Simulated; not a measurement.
# SiCN (doublet): PBE, r2SCAN, PBE0, B3LYP, wB97M-V, B2PLYP, RPA-PBE over vertical spin and charge gaps, cc-pVTZ, part 2 of 3

Gaussian basis; cc-pVTZ, all electrons in the functionals, frozen cores in the correlation of double hybrids and RPA. The steps go on from the part before.

## 15. B3LYP, charge 0, quartet

in.yaml

```yaml
crystal:
  periodic: [false, false, false]
  atoms:
    - {symbol: N, position_ang: [0.000000, 0.000000, -1.389100]}
    - {symbol: C, position_ang: [0.000000, 0.000000, -0.226600]}
    - {symbol: Si, position_ang: [0.000000, 0.000000, 1.615700]}
basis:
  gaussian: {orbitals: cc-pVTZ}
magnetization: {spin_polarized: true, initial_magnetization: 3}
hamiltonian: {xc: {name: B3LYP}}
```

On the command line:

```console
$ dft run in.yaml --threads 2 --pin off --events-out ev --progress --plain --max-ram 16896MiB --backend cuda --devices 0, --max-vram 18GiB
```

Standard output, cut to the lines that bear on the results:

```text
Functional definition: B3LYP
  name "B3LYP"
  cite "Stephens, Devlin, Chabalowski & Frisch, J. Phys. Chem. 98, 11623 (1994) doi:10.1021/j100096a001"
  cite "Becke, Phys. Rev. A 38, 3098 (1988) doi:10.1103/PhysRevA.38.3098"
  cite "Lee, Yang & Parr, Phys. Rev. B 37, 785 (1988) doi:10.1103/PhysRevB.37.785"
  cite "Vosko, Wilk & Nusair, Can. J. Phys. 58, 1200 (1980) doi:10.1139/p80-159"
[...]
623 factors; their error is unknown
[...]
mean field -10400.81541269 eV, -382.2229164905 hartree, gradient 7.5e-5 eV, S^2 3.757453; 0 other end points of the search recorded, 0 dependent functions left out
reference -10400.81558587 eV, -382.2229228548 hartree; 15, 12 occupied and 79, 82 virtual orbitals, 623 factors
Total energy: -10400.81558587 eV, -382.2229228548 hartree
```

Wall time 1.7 s (1 × H100 (card shared with other runs) with 2 threads of AMD EPYC 7R13, shared host); peak host memory 0.81 GiB.

From the report: ⟨S²⟩ of the determinant 3.757 (pure quartet: 3.75).

From charge 0, doublet: +2.544 eV.

## 16. B3LYP, charge 1, singlet

in.yaml: that of step 15 with these lines changed.

```diff
@@ -8,3 +8,4 @@
   gaussian: {orbitals: cc-pVTZ}
-magnetization: {spin_polarized: true, initial_magnetization: 3}
+total_charge: 1
+magnetization: {spin_polarized: true, initial_magnetization: 0}
 hamiltonian: {xc: {name: B3LYP}}
```

On the command line:

```console
$ dft run in.yaml --threads 1 --pin off --events-out ev --progress --plain --max-ram 2816MiB --backend cpu
```

Standard output, cut to the lines that bear on the results:

```text
Functional definition: B3LYP
  name "B3LYP"
  cite "Stephens, Devlin, Chabalowski & Frisch, J. Phys. Chem. 98, 11623 (1994) doi:10.1021/j100096a001"
  cite "Becke, Phys. Rev. A 38, 3098 (1988) doi:10.1103/PhysRevA.38.3098"
  cite "Lee, Yang & Parr, Phys. Rev. B 37, 785 (1988) doi:10.1103/PhysRevB.37.785"
  cite "Vosko, Wilk & Nusair, Can. J. Phys. 58, 1200 (1980) doi:10.1139/p80-159"
[...]
623 factors; their error is unknown
[...]
mean field -10394.88472819 eV, -382.0049678551 hartree, gradient 6.0e-5 eV, S^2 0.000000; 0 other end points of the search recorded, 0 dependent functions left out
reference -10394.88490285 eV, -382.0049742737 hartree; 13, 13 occupied and 81, 81 virtual orbitals, 623 factors
Total energy: -10394.88490285 eV, -382.0049742737 hartree
```

Run time: 1.5 s. Hardware: 1 thread of AMD EPYC 7R13, shared host.

From the report: ⟨S²⟩ of the determinant 0.000 (pure singlet: 0.00).

From charge 0, doublet: +8.475 eV.

## 17. B3LYP, charge 1, triplet

in.yaml: that of step 16 with these lines changed.

```diff
@@ -9,3 +9,3 @@
 total_charge: 1
-magnetization: {spin_polarized: true, initial_magnetization: 0}
+magnetization: {spin_polarized: true, initial_magnetization: 2}
 hamiltonian: {xc: {name: B3LYP}}
```

On the command line:

```console
$ dft run in.yaml --threads 2 --pin off --events-out ev --progress --plain --max-ram 16896MiB --backend cuda --devices 0, --max-vram 18GiB
```

Standard output, cut to the lines that bear on the results:

```text
Functional definition: B3LYP
  name "B3LYP"
  cite "Stephens, Devlin, Chabalowski & Frisch, J. Phys. Chem. 98, 11623 (1994) doi:10.1021/j100096a001"
  cite "Becke, Phys. Rev. A 38, 3098 (1988) doi:10.1103/PhysRevA.38.3098"
  cite "Lee, Yang & Parr, Phys. Rev. B 37, 785 (1988) doi:10.1103/PhysRevB.37.785"
  cite "Vosko, Wilk & Nusair, Can. J. Phys. 58, 1200 (1980) doi:10.1139/p80-159"
[...]
623 factors; their error is unknown
[...]
mean field -10391.90353820 eV, -381.8954111438 hartree, gradient 3.1e-5 eV, S^2 2.007297; 5 other end points of the search recorded, 0 dependent functions left out
reference -10391.90371140 eV, -381.8954175087 hartree; 14, 12 occupied and 80, 82 virtual orbitals, 623 factors
Total energy: -10391.90371140 eV, -381.8954175087 hartree
```

It took 7.5 s on 1 × H100 (card shared with other runs) with 2 threads of AMD EPYC 7R13, shared host; peak host memory 0.81 GiB.

From the report: ⟨S²⟩ of the determinant 2.007 (pure triplet: 2.00).

From charge 0, doublet: +11.456 eV.

## 18. wB97M-V, charge 0, doublet

in.yaml: that of step 17 with these lines changed.

```diff
@@ -8,4 +8,4 @@
   gaussian: {orbitals: cc-pVTZ}
-total_charge: 1
-magnetization: {spin_polarized: true, initial_magnetization: 2}
-hamiltonian: {xc: {name: B3LYP}}
+magnetization: {spin_polarized: true, initial_magnetization: 1}
+hamiltonian: {xc: {name: wB97M-V}}
+output: {forces: true, orbitals: {seedname: orbitals}}
```

Same command.

Standard output:

```text
Functional definition: wB97M-V
  name "wB97M-V"
  cite "Mardirossian & Head-Gordon, J. Chem. Phys. 144, 214110 (2016) doi:10.1063/1.4952647"
  cite "Becke, J. Chem. Phys. 107, 8554 (1997) doi:10.1063/1.475007"
  cite "Vydrov & Van Voorhis, J. Chem. Phys. 133, 244103 (2010) doi:10.1063/1.3521275"
  # Of w^i u^j: cxij and so on, Table III.
  parameter omega = 0.3/bohr
  parameter cx = 0.15
  parameter cx01 = 1.007
  parameter cx10 = 0.259
  parameter css00 = 0.443
  parameter css04 = -1.437
  parameter css10 = -4.535
  parameter css20 = -3.390
  parameter css43 = 4.278
  parameter cos00 = 1.000
  parameter cos10 = 1.358
  parameter cos20 = 2.924
  parameter cos21 = -8.812
  parameter cos60 = -1.390
  parameter cos61 = 9.142
  parameter b = 6.0
  parameter c = 0.01
  gx(w, u) = 1 - cx + cx01*u + cx10*w
  gss(w, u) = css00 + css04*u^4 + css10*w + css20*w^2 + css43*w^4*u^3
  gos(w, u) = cos00 + cos10*w + (cos20 + cos21*u)*w^2 + (cos60 + cos61*u)*w^6
  exchange = spin_sum(e_x_unif_sr(omega)*gx(b97_w, b97_u_x)) + cx*exact_x_sr(omega) + exact_x_lr(omega)
  correlation = spin_sum(e_c_pw_mod_same_spin*gss(b97_w, b97_u_same))
      + integral(e_c_pw_mod_opposite_spin*gos(b97_w_opposite, b97_u_opposite)) + vv10(b, c)
623 factors; their error is unknown
118 factors; integrals over basis functions are off by at most 1.3e-4 eV
mean field evaluation 1: about -10395.6721 eV, gradient 3.3e1 eV
mean field evaluation 2: about -10389.0653 eV, gradient 5.0e1 eV
mean field evaluation 4: about -10401.5862 eV, gradient 3.8e0 eV
mean field evaluation 8: about -10401.6905 eV, gradient 1.0e-1 eV
mean field evaluation 16: about -10401.6907 eV, gradient 4.2e-4 eV
mean field -10401.69072326 eV, -382.2550835606 hartree, gradient 5.6e-5 eV, S^2 0.755710; 0 other end points of the search recorded, 0 dependent functions left out
the calculation of the forces begins
reference -10401.69075120 eV, -382.2550845875 hartree; 14, 13 occupied and 80, 81 virtual orbitals, 623 factors
Total energy: -10401.69075120 eV, -382.2550845875 hartree
Atom 0 at     0.000000     0.000000    -1.389100 Å, force    -0.000000    -0.000000     0.304073 eV/Å
Atom 1 at     0.000000     0.000000    -0.226600 Å, force     0.000000     0.000000    -0.491680 eV/Å
Atom 2 at     0.000000     0.000000     1.615700 Å, force    -0.000000    -0.000000     0.187607 eV/Å
Dipole moment:    -0.000000    -0.000000     0.649968 e Å
```

Wall time 6.5 s (1 × H100 (card shared with other runs) with 2 threads of AMD EPYC 7R13, shared host); peak host memory 0.86 GiB.

From the report: ⟨S²⟩ of the determinant 0.756 (pure doublet: 0.75).

## 19. wB97M-V, charge 0, quartet

in.yaml: that of step 18 with these lines changed.

```diff
@@ -8,3 +8,3 @@
   gaussian: {orbitals: cc-pVTZ}
-magnetization: {spin_polarized: true, initial_magnetization: 1}
+magnetization: {spin_polarized: true, initial_magnetization: 3}
 hamiltonian: {xc: {name: wB97M-V}}
```

Launched as before.

Standard output:

```text
Functional definition: wB97M-V
  name "wB97M-V"
  cite "Mardirossian & Head-Gordon, J. Chem. Phys. 144, 214110 (2016) doi:10.1063/1.4952647"
  cite "Becke, J. Chem. Phys. 107, 8554 (1997) doi:10.1063/1.475007"
  cite "Vydrov & Van Voorhis, J. Chem. Phys. 133, 244103 (2010) doi:10.1063/1.3521275"
  # Of w^i u^j: cxij and so on, Table III.
  parameter omega = 0.3/bohr
  parameter cx = 0.15
  parameter cx01 = 1.007
  parameter cx10 = 0.259
  parameter css00 = 0.443
  parameter css04 = -1.437
  parameter css10 = -4.535
  parameter css20 = -3.390
  parameter css43 = 4.278
  parameter cos00 = 1.000
  parameter cos10 = 1.358
  parameter cos20 = 2.924
  parameter cos21 = -8.812
  parameter cos60 = -1.390
  parameter cos61 = 9.142
  parameter b = 6.0
  parameter c = 0.01
  gx(w, u) = 1 - cx + cx01*u + cx10*w
  gss(w, u) = css00 + css04*u^4 + css10*w + css20*w^2 + css43*w^4*u^3
  gos(w, u) = cos00 + cos10*w + (cos20 + cos21*u)*w^2 + (cos60 + cos61*u)*w^6
  exchange = spin_sum(e_x_unif_sr(omega)*gx(b97_w, b97_u_x)) + cx*exact_x_sr(omega) + exact_x_lr(omega)
  correlation = spin_sum(e_c_pw_mod_same_spin*gss(b97_w, b97_u_same))
      + integral(e_c_pw_mod_opposite_spin*gos(b97_w_opposite, b97_u_opposite)) + vv10(b, c)
623 factors; their error is unknown
118 factors; integrals over basis functions are off by at most 1.3e-4 eV
mean field evaluation 1: about -10388.3004 eV, gradient 4.2e1 eV
mean field evaluation 2: about -10334.6445 eV, gradient 1.0e2 eV
mean field evaluation 4: about -10398.5453 eV, gradient 6.3e0 eV
mean field evaluation 8: about -10399.0019 eV, gradient 2.7e-1 eV
mean field evaluation 16: about -10399.0138 eV, gradient 1.4e-3 eV
mean field -10399.01383268 eV, -382.1567096464 hartree, gradient 3.7e-5 eV, S^2 3.756982; 0 other end points of the search recorded, 0 dependent functions left out
the calculation of the forces begins
reference -10399.01385949 eV, -382.1567106316 hartree; 15, 12 occupied and 79, 82 virtual orbitals, 623 factors
Total energy: -10399.01385949 eV, -382.1567106316 hartree
Atom 0 at     0.000000     0.000000    -1.389100 Å, force    -0.000000    -0.000000     0.541339 eV/Å
Atom 1 at     0.000000     0.000000    -0.226600 Å, force     0.000000     0.000000     0.495048 eV/Å
Atom 2 at     0.000000     0.000000     1.615700 Å, force    -0.000000    -0.000000    -1.036387 eV/Å
Dipole moment:     0.000000    -0.000000     0.810522 e Å
```

Run time: 3.9 s. Hardware: 1 × H100 (card shared with other runs) with 2 threads of AMD EPYC 7R13, shared host; peak host memory 0.86 GiB.

From the report: ⟨S²⟩ of the determinant 3.757 (pure quartet: 3.75).

From charge 0, doublet: +2.677 eV.

## 20. wB97M-V, charge 1, singlet

in.yaml: that of step 19 with these lines changed.

```diff
@@ -8,4 +8,5 @@
   gaussian: {orbitals: cc-pVTZ}
-magnetization: {spin_polarized: true, initial_magnetization: 3}
+total_charge: 1
+magnetization: {spin_polarized: true, initial_magnetization: 0}
 hamiltonian: {xc: {name: wB97M-V}}
-output: {forces: true, orbitals: {seedname: orbitals}}
+output: {orbitals: {seedname: orbitals}}
```

On the command line:

```console
$ dft run in.yaml --threads 1 --pin off --events-out ev --progress --plain --max-ram 2816MiB --backend cpu
```

Standard output, cut to the lines that bear on the results:

```text
Functional definition: wB97M-V
  name "wB97M-V"
  cite "Mardirossian & Head-Gordon, J. Chem. Phys. 144, 214110 (2016) doi:10.1063/1.4952647"
  cite "Becke, J. Chem. Phys. 107, 8554 (1997) doi:10.1063/1.475007"
  cite "Vydrov & Van Voorhis, J. Chem. Phys. 133, 244103 (2010) doi:10.1063/1.3521275"
  # Of w^i u^j: cxij and so on, Table III.
[...]
  gx(w, u) = 1 - cx + cx01*u + cx10*w
[...]
      + integral(e_c_pw_mod_opposite_spin*gos(b97_w_opposite, b97_u_opposite)) + vv10(b, c)
623 factors; their error is unknown
118 factors; integrals over basis functions are off by at most 1.3e-4 eV
[...]
mean field -10393.45625382 eV, -381.9524723903 hartree, gradient 5.0e-5 eV, S^2 0.000000; 0 other end points of the search recorded, 0 dependent functions left out
reference -10393.45628525 eV, -381.9524735452 hartree; 13, 13 occupied and 81, 81 virtual orbitals, 623 factors
Total energy: -10393.45628525 eV, -381.9524735452 hartree
```

It took 4.4 s on 1 thread of AMD EPYC 7R13, shared host; peak memory 0.29 GiB.

From the report: ⟨S²⟩ of the determinant 0.000 (pure singlet: 0.00).

From charge 0, doublet: +8.234 eV.

## 21. wB97M-V, charge 1, triplet

in.yaml: that of step 20 with these lines changed.

```diff
@@ -9,3 +9,3 @@
 total_charge: 1
-magnetization: {spin_polarized: true, initial_magnetization: 0}
+magnetization: {spin_polarized: true, initial_magnetization: 2}
 hamiltonian: {xc: {name: wB97M-V}}
```

On the command line:

```console
$ dft run in.yaml --threads 2 --pin off --events-out ev --progress --plain --max-ram 16896MiB --backend cuda --devices 0, --max-vram 18GiB
```

Standard output, cut to the lines that bear on the results:

```text
Functional definition: wB97M-V
  name "wB97M-V"
  cite "Mardirossian & Head-Gordon, J. Chem. Phys. 144, 214110 (2016) doi:10.1063/1.4952647"
  cite "Becke, J. Chem. Phys. 107, 8554 (1997) doi:10.1063/1.475007"
  cite "Vydrov & Van Voorhis, J. Chem. Phys. 133, 244103 (2010) doi:10.1063/1.3521275"
  # Of w^i u^j: cxij and so on, Table III.
[...]
  gx(w, u) = 1 - cx + cx01*u + cx10*w
[...]
      + integral(e_c_pw_mod_opposite_spin*gos(b97_w_opposite, b97_u_opposite)) + vv10(b, c)
623 factors; their error is unknown
118 factors; integrals over basis functions are off by at most 1.3e-4 eV
[...]
mean field -10390.13405969 eV, -381.8303840076 hartree, gradient 5.4e-5 eV, S^2 2.005660; 2 other end points of the search recorded, 0 dependent functions left out
reference -10390.13408969 eV, -381.8303851102 hartree; 14, 12 occupied and 80, 82 virtual orbitals, 623 factors
Total energy: -10390.13408969 eV, -381.8303851102 hartree
```

Wall time 9.5 s (1 × H100 (card shared with other runs) with 2 threads of AMD EPYC 7R13, shared host); peak host memory 0.87 GiB.

From the report: ⟨S²⟩ of the determinant 2.006 (pure triplet: 2.00).

From charge 0, doublet: +11.557 eV.

## 22. B2PLYP, charge 0, doublet

in.yaml

```yaml
crystal:
  periodic: [false, false, false]
  atoms:
    - {symbol: N, position_ang: [0.000000, 0.000000, -1.389100]}
    - {symbol: C, position_ang: [0.000000, 0.000000, -0.226600]}
    - {symbol: Si, position_ang: [0.000000, 0.000000, 1.615700]}
basis:
  gaussian: {orbitals: cc-pVTZ}
magnetization: {spin_polarized: true, initial_magnetization: 1}
hamiltonian: {xc: {name: B2PLYP}}
correlation: {electrons: outside_noble_gas}
```

The command is unchanged.

Standard output, cut to the lines that bear on the results:

```text
Functional definition: B2PLYP
  name "B2PLYP"
  cite "Grimme, J. Chem. Phys. 124, 034108 (2006) doi:10.1063/1.2148954"
  cite "Becke, Phys. Rev. A 38, 3098 (1988) doi:10.1103/PhysRevA.38.3098"
  cite "Lee, Yang & Parr, Phys. Rev. B 37, 785 (1988) doi:10.1103/PhysRevB.37.785"
[...]
573 factors; integrals over basis functions are off by at most 1.3e-3 eV
[...]
mean field -10394.01227662 eV, -381.9729058511 hartree, gradient 5.7e-6 eV, S^2 0.771117; 2 other end points of the search recorded, 0 dependent functions left out
7 core orbitals not correlated: weight in the atoms' cores, before any rotation towards them, 1.000 or more for the frozen orbitals, at most 0.000 for the correlated occupied ones
reference -10394.01238585 eV, -381.9729098654 hartree; 7, 6 occupied and 80, 81 virtual orbitals, 573 factors
second order -13.85048316 eV of doubles, -0.00000000 eV of singles
Total energy: -10397.75201630 eV, -382.1103387498 hartree
```

Run time: 3.2 s. Hardware: 1 × H100 (card shared with other runs) with 2 threads of AMD EPYC 7R13, shared host; peak host memory 0.79 GiB.

From the report: ⟨S²⟩ of the determinant 0.771 (pure doublet: 0.75).

## 23. B2PLYP, charge 0, quartet

in.yaml: that of step 22 with these lines changed.

```diff
@@ -8,3 +8,3 @@
   gaussian: {orbitals: cc-pVTZ}
-magnetization: {spin_polarized: true, initial_magnetization: 1}
+magnetization: {spin_polarized: true, initial_magnetization: 3}
 hamiltonian: {xc: {name: B2PLYP}}
```

Launched as before.

Standard output, cut to the lines that bear on the results:

```text
Functional definition: B2PLYP
  name "B2PLYP"
  cite "Grimme, J. Chem. Phys. 124, 034108 (2006) doi:10.1063/1.2148954"
  cite "Becke, Phys. Rev. A 38, 3098 (1988) doi:10.1103/PhysRevA.38.3098"
  cite "Lee, Yang & Parr, Phys. Rev. B 37, 785 (1988) doi:10.1103/PhysRevB.37.785"
[...]
573 factors; integrals over basis functions are off by at most 1.3e-3 eV
[...]
mean field -10391.70171974 eV, -381.8879944520 hartree, gradient 8.4e-6 eV, S^2 3.771416; 2 other end points of the search recorded, 0 dependent functions left out
7 core orbitals not correlated: weight in the atoms' cores, before any rotation towards them, 1.000 or more for the frozen orbitals, at most 0.000 for the correlated occupied ones
reference -10391.70182971 eV, -381.8879984934 hartree; 8, 5 occupied and 79, 82 virtual orbitals, 573 factors
second order -13.19373281 eV of doubles, -0.00000000 eV of singles
Total energy: -10395.26413757 eV, -382.0189108926 hartree
```

It took 10 s on 1 × H100 (card shared with other runs) with 2 threads of AMD EPYC 7R13, shared host; peak host memory 0.8 GiB.

From the report: ⟨S²⟩ of the determinant 3.771 (pure quartet: 3.75).

From charge 0, doublet: +2.488 eV.

## 24. B2PLYP, charge 1, singlet

in.yaml: that of step 23 with these lines changed.

```diff
@@ -8,3 +8,4 @@
   gaussian: {orbitals: cc-pVTZ}
-magnetization: {spin_polarized: true, initial_magnetization: 3}
+total_charge: 1
+magnetization: {spin_polarized: true, initial_magnetization: 0}
 hamiltonian: {xc: {name: B2PLYP}}
```

On the command line:

```console
$ dft run in.yaml --threads 1 --pin off --events-out ev --progress --plain --max-ram 2816MiB --backend cpu
```

Standard output, cut to the lines that bear on the results:

```text
Functional definition: B2PLYP
  name "B2PLYP"
  cite "Grimme, J. Chem. Phys. 124, 034108 (2006) doi:10.1063/1.2148954"
  cite "Becke, Phys. Rev. A 38, 3098 (1988) doi:10.1103/PhysRevA.38.3098"
  cite "Lee, Yang & Parr, Phys. Rev. B 37, 785 (1988) doi:10.1103/PhysRevB.37.785"
[...]
573 factors; integrals over basis functions are off by at most 1.3e-3 eV
[...]
mean field -10385.69806291 eV, -381.6673641328 hartree, gradient 7.3e-6 eV, S^2 0.000000; 6 other end points of the search recorded, 0 dependent functions left out
7 core orbitals not correlated: weight in the atoms' cores, before any rotation towards them, 1.000 or more for the frozen orbitals, at most 0.000 for the correlated occupied ones
reference -10385.69817384 eV, -381.6673682096 hartree; 6, 6 occupied and 81, 81 virtual orbitals, 573 factors
second order -13.82523433 eV of doubles, -0.00000000 eV of singles
Total energy: -10389.43098711 eV, -381.8045465671 hartree
```

It took 4.8 s on 1 thread of AMD EPYC 7R13, shared host.

From the report: ⟨S²⟩ of the determinant 0.000 (pure singlet: 0.00).

From charge 0, doublet: +8.321 eV.

## 25. B2PLYP, charge 1, triplet

in.yaml: that of step 24 with these lines changed.

```diff
@@ -9,3 +9,3 @@
 total_charge: 1
-magnetization: {spin_polarized: true, initial_magnetization: 0}
+magnetization: {spin_polarized: true, initial_magnetization: 2}
 hamiltonian: {xc: {name: B2PLYP}}
```

On the command line:

```console
$ dft run in.yaml --threads 2 --pin off --events-out ev --progress --plain --max-ram 16896MiB --backend cuda --devices 0, --max-vram 18GiB
```

Standard output, cut to the lines that bear on the results:

```text
Functional definition: B2PLYP
  name "B2PLYP"
  cite "Grimme, J. Chem. Phys. 124, 034108 (2006) doi:10.1063/1.2148954"
  cite "Becke, Phys. Rev. A 38, 3098 (1988) doi:10.1103/PhysRevA.38.3098"
  cite "Lee, Yang & Parr, Phys. Rev. B 37, 785 (1988) doi:10.1103/PhysRevB.37.785"
[...]
573 factors; integrals over basis functions are off by at most 1.3e-3 eV
[...]
mean field -10382.79699750 eV, -381.5607519456 hartree, gradient 2.5e-6 eV, S^2 2.012550; 2 other end points of the search recorded, 0 dependent functions left out
7 core orbitals not correlated: weight in the atoms' cores, before any rotation towards them, 1.000 or more for the frozen orbitals, at most 0.000 for the correlated occupied ones
reference -10382.79710781 eV, -381.5607559993 hartree; 7, 5 occupied and 80, 82 virtual orbitals, 573 factors
second order -13.29963689 eV of doubles, -0.00000000 eV of singles
Total energy: -10386.38800977 eV, -381.6927192124 hartree
```

It took 6 s on 1 × H100 (card shared with other runs) with 2 threads of AMD EPYC 7R13, shared host; peak host memory 0.79 GiB.

From the report: ⟨S²⟩ of the determinant 2.013 (pure triplet: 2.00).

From charge 0, doublet: +11.364 eV.

## 26. RPA-PBE, charge 0, doublet

in.yaml

```yaml
crystal:
  periodic: [false, false, false]
  atoms:
    - {symbol: N, position_ang: [0.000000, 0.000000, -1.389100]}
    - {symbol: C, position_ang: [0.000000, 0.000000, -0.226600]}
    - {symbol: Si, position_ang: [0.000000, 0.000000, 1.615700]}
basis:
  gaussian: {orbitals: cc-pVTZ}
magnetization: {spin_polarized: true, initial_magnetization: 1}
hamiltonian: {xc: {name: PBE}}
correlation: {method: rpa, electrons: outside_noble_gas}
```

The command is unchanged.

Standard output, cut to the lines that bear on the results:

```text
Functional definition: PBE
  name "PBE"
  cite "Perdew, Burke & Ernzerhof, Phys. Rev. Lett. 77, 3865 (1996) doi:10.1103/PhysRevLett.77.3865"
  parent pbe
[...]
573 factors; integrals over basis functions are off by at most 1.3e-3 eV
[...]
mean field -10395.80732860 eV, -382.0388727947 hartree, gradient 2.1e-6 eV, S^2 0.756216; 1 other end points of the search recorded, 0 dependent functions left out
7 core orbitals not correlated: weight in the atoms' cores, before any rotation towards them, 1.000 or more for the frozen orbitals, at most 0.000 for the correlated occupied ones
reference -10372.73034434 eV, -381.1908092653 hartree; 7, 6 occupied and 80, 81 virtual orbitals, 573 factors
Total energy: -10390.79088973 eV, -381.8545220664 hartree
```

Run time: 4.8 s. Hardware: 1 × H100 (card shared with other runs) with 2 threads of AMD EPYC 7R13, shared host; peak host memory 0.9 GiB.

From the report: ⟨S²⟩ of the determinant 0.756 (pure doublet: 0.75).

(Part 2 of 3 ends here.)
